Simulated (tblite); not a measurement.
# C3H6S (propylene sulfide): GFN2-xTB

What is the energy difference between two shapes of C3H6S (propylene sulfide) at GFN2-xTB? Input form: a Python script.

The calculation is run with tblite 0.8.0.

15 further runs of the same task are left out: 15 set aside as unsound or not needed.

**Measured values to compare with.**

From NIST CCCBDB, for the gas: dipole moment 1.95 D.

How close the calculation comes is told below.

## Step 1: The molecule

The species is C3H6S (10 atoms), meant as a singlet with charge 0. SMILES: `CC1CS1`. The shape was relaxed beforehand at GFN2-xTB.

Bond lengths: C1–C2 1.503 Å, C2–C3 1.482 Å, C2–S4 1.811 Å, C3–S4 1.802 Å, C1–H5 1.088 Å, C1–H6 1.088 Å, C1–H7 1.090 Å, C2–H8 1.086 Å, C3–H9 1.082 Å, C3–H10 1.082 Å. Some angles: C1–C2–C3 120.3°, C1–C2–S4 117.8°, C3–C2–S4 65.5°, C2–C3–S4 66.1°, C2–S4–C3 48.4°, C1–C2–H8 114.6°, C3–C2–H8 116.8°, S4–C2–H8 112.8°, C2–C1–H5 110.5°, C2–C1–H6 110.5°.

## Step 2: Vibrational wavenumbers at GFN2-xTB

The input, input.xyz:

```xyz
10

C     -0.776073     0.978550     0.157762
C      0.090548    -0.033327    -0.537805
C      0.915803    -0.978584     0.249939
S     -0.485049    -1.749483    -0.580446
H     -1.594494     1.288597    -0.488481
H     -1.193918     0.558963     1.070096
H     -0.183294     1.856840     0.412126
H      0.497704     0.297222    -1.488330
H      0.840922    -0.947642     1.328934
H      1.887853    -1.271146    -0.123805
```

The input, job.py:

```python
"""GFN2-xTB harmonic vibrations"""
import json
import numpy as np
from tblite.interface import Calculator
from tblite.interface import symbols_to_numbers
from ase.data import atomic_masses

symbols = list(map(str, np.loadtxt("input.xyz", skiprows=2, usecols=0, dtype=str, ndmin=1)))
numbers = np.array(symbols_to_numbers(symbols))
positions = np.loadtxt("input.xyz", skiprows=2, usecols=(1, 2, 3), ndmin=2) / 0.52917721

calc = Calculator("GFN2-xTB", numbers, positions, charge=0, uhf=0)
calc.set("verbosity", 0)
calc.set("accuracy", 0.01)
wfn = calc.singlepoint()
h = 0.005  # bohr
n = positions.size
H, D = np.zeros((n, n)), np.zeros((n, 3))
for a in range(n):
    g, d = [], []
    for sign in (1, -1):
        x = positions.ravel().copy()
        x[a] += sign * h
        calc.update(x.reshape(-1, 3))
        y = calc.singlepoint()
        g.append(y.get('gradient').ravel())
        d.append(y.get('dipole'))
    H[a], D[a] = (g[0] - g[1]) / (2 * h), (d[0] - d[1]) / (2 * h)
mass = np.repeat(atomic_masses[numbers], 3)
H = (H + H.T) / 2 / np.sqrt(np.outer(mass, mass))
# project out translations and rotations
com = positions - atomic_masses[numbers] @ positions / atomic_masses[numbers].sum()
T = [np.tile(v, len(numbers)) for v in np.eye(3)] + [np.cross(com, v).ravel() for v in np.eye(3)]
U, sv, _ = np.linalg.svd((np.array(T) * np.sqrt(mass)).T)
Q = U[:, (sv > 1e-3 * sv.max()).sum():]
w, V = np.linalg.eigh(Q.T @ H @ Q)
freq = np.sign(w) * np.sqrt(np.abs(w)) * 5140.487
inten = (((Q @ V).T / np.sqrt(mass)) @ D) ** 2
inten = inten.sum(axis=1) * 974.88
print(f"E = {wfn.get('energy'):.8f} Eh, max gradient {np.abs(wfn.get('gradient')).max():.2e} Eh/bohr")
print("mode   frequency/cm^-1   IR/(km/mol)")
for i, (v, s) in enumerate(zip(freq, inten), 1):
    print(f"{i:4d} {v:14.2f} {s:14.3f}")
zpe = freq[freq > 0].sum() / 2 / 219474.63
print(f"imaginary modes: {(freq < -10).sum()}, zero-point energy {zpe:.6f} Eh = {zpe * 2625.4996:.4f} kJ/mol")
out = {k: np.asarray(wfn.get(k)).tolist() for k in ("energy", "gradient", "charges", "dipole", "orbital-energies", "orbital-occupations")}
out.update(symbols=symbols, positions=(positions * 0.529177210903).tolist(), frequencies=freq.tolist(), intensities=inten.tolist(), zpe=zpe)
json.dump(out, open("results.json", "w"))
```

Started as:

```sh
python job.py
```

Output:

```text
E = -12.70501818 Eh, max gradient 2.90e-05 Eh/bohr
mode   frequency/cm^-1   IR/(km/mol)
   1         181.84          0.046
   2         285.07          2.473
   3         379.93          0.095
   4         661.23          2.066
   5         700.31          1.530
   6         883.44          1.002
   7         893.03          0.175
   8         953.13         10.135
   9        1000.76          2.135
  10        1027.74         11.190
  11        1069.93         24.094
  12        1148.51          2.841
  13        1198.38          8.137
  14        1333.60          9.286
  15        1406.23          9.302
  16        1428.25          2.242
  17        1475.01          4.326
  18        1485.31          4.293
  19        3008.17         22.516
  20        3012.55          9.945
  21        3036.50         13.821
  22        3042.12         15.366
  23        3052.33         10.936
  24        3064.94         14.282
imaginary modes: 0, zero-point energy 0.081395 Eh = 213.7028 kJ/mol
```

Run time: 0.58 s. Hardware: 1 thread of Intel Xeon Platinum 8259CL at 2.50GHz (Skylake/Cascade Lake), shared host.

## Step 3: The distorted shape: energy and forces at GFN2-xTB

The input, xtb_job.py:

```python
import json
import numpy as np
from tblite.interface import Calculator

symbols = ["C", "C", "C", "S", "H", "H", "H", "H", "H", "H"]
numbers = np.array([6, 6, 6, 16, 1, 1, 1, 1, 1, 1])
positions = np.array([
    [-0.948959, 0.708688, 0.084087],
    [-0.092389, -0.307192, -0.610833],
    [0.730741, -1.251042, 0.173797],
    [-0.662619, -2.026022, -0.670653],
    [-1.782809, 1.020008, -0.547753],
    [-1.358129, 0.297498, 1.008797],
    [-0.181470, 1.864830, 0.400890],
    [0.340981, 0.020148, -1.551953],
    [0.648641, -1.205822, 1.255007],
    [1.712121, -1.522142, -0.199323],
]) / 0.5291772

calculator = Calculator("GFN2-xTB", numbers, positions, charge=0, uhf=0)
calculator.set("verbosity", 0)
calculator.set("accuracy", 0.1)
calculator.add("spin-polarization", 1.0)
sp = calculator.singlepoint()

print(f"Total energy: {sp.get('energy'):.8f} Eh")
eps = np.atleast_2d(sp.get("orbital-energies")) * 27.211386
occ = np.atleast_2d(sp.get("orbital-occupations"))
filled = occ.sum(axis=0) if eps.shape[0] == 1 else occ[0]
homo = np.nonzero(filled > 0.5)[0].max()
print(f"HOMO {eps[0, homo]:.4f} eV")
if homo + 1 < eps.shape[1]:
    print(f"LUMO {eps[0, homo + 1]:.4f} eV, gap {eps[0, homo + 1] - eps[0, homo]:.4f} eV")
mu = sp.get("dipole") * 2.541746
print(f"dipole: {np.linalg.norm(mu):.4f} D, components " + " ".join(f"{c:.4f}" for c in mu))
q = sp.get("charges")
g = sp.get("gradient")
print("atom     charge      dE/dx        dE/dy        dE/dz   (Eh/bohr)")
for i, s in enumerate(symbols):
    print(f"{s:<2}{i + 1:<3} {q[i]:9.4f} {g[i, 0]:12.7f} {g[i, 1]:12.7f} {g[i, 2]:12.7f}")
print(f"gradient norm {np.linalg.norm(g):.6f} Eh/bohr")
out = {k: np.asarray(sp.get(k)).tolist() for k in ("energy", "gradient", "charges", "dipole", "orbital-energies", "orbital-occupations")}
out.update(symbols=symbols, positions=(positions * 0.529177210903).tolist())
json.dump(out, open("results.json", "w"))
```

Started as:

```sh
python xtb_job.py
```

Output:

```text
Total energy: -12.67025309 Eh
HOMO -9.8902 eV
LUMO -6.3138 eV, gap 3.5764 eV
dipole: 2.5757 D, components 1.3137 2.0678 0.7955
atom     charge      dE/dx        dE/dy        dE/dz   (Eh/bohr)
C 1     -0.0753   -0.0284042   -0.0437987   -0.0117704
C 2      0.0422   -0.0027433   -0.0109747   -0.0006195
C 3     -0.0093   -0.0016393    0.0010835   -0.0023641
S 4     -0.2165   -0.0003312   -0.0016079   -0.0023272
H 5      0.0570   -0.0068151   -0.0046303   -0.0021640
H 6      0.0606   -0.0054396   -0.0061223    0.0006590
H 7     -0.0050    0.0421510    0.0641197    0.0173627
H 8      0.0442    0.0020821   -0.0006377    0.0005463
H 9      0.0526   -0.0005339    0.0018242    0.0019428
H 10     0.0496    0.0016734    0.0007442   -0.0012656
gradient norm 0.096729 Eh/bohr
```

Run time: 0.16 s. Hardware: 1 thread of Intel Xeon Platinum 8259CL at 2.50GHz (Skylake/Cascade Lake), shared host.

## Step 4: What came out

At GFN2-xTB:

| quantity | value |
| --- | --- |
| first shape: total energy | -12.70502 Eh |
| first shape: dipole moment | 2.96 D |
| first shape: HOMO energy | -9.79 eV |
| first shape: LUMO energy | -6.08 eV |
| first shape: HOMO–LUMO gap | 3.71 eV |
| first shape: largest force on an atom | 0.002 eV/Å |
| first shape: lowest harmonic wavenumber | 182 cm⁻¹ |
| first shape: highest harmonic wavenumber | 3065 cm⁻¹ |
| first shape: zero-point energy | 213.7 kJ/mol |
| distorted shape: total energy | -12.67025 Eh |
| distorted shape: dipole moment | 2.58 D |
| distorted shape: HOMO energy | -9.89 eV |
| distorted shape: LUMO energy | -6.31 eV |
| distorted shape: HOMO–LUMO gap | 3.58 eV |
| distorted shape: largest force on an atom | 4.046 eV/Å |
| energy change with the atoms displaced | 0.946 eV |

In words: With the atoms displaced the energy rises by 0.95 eV (91.3 kJ/mol). All 24 modes (first shape) are real, so the shape is a minimum at this level. The measured dipole moment is 1.95 D (NIST CCCBDB); the computed value is 1.01 D (52 %) too high.
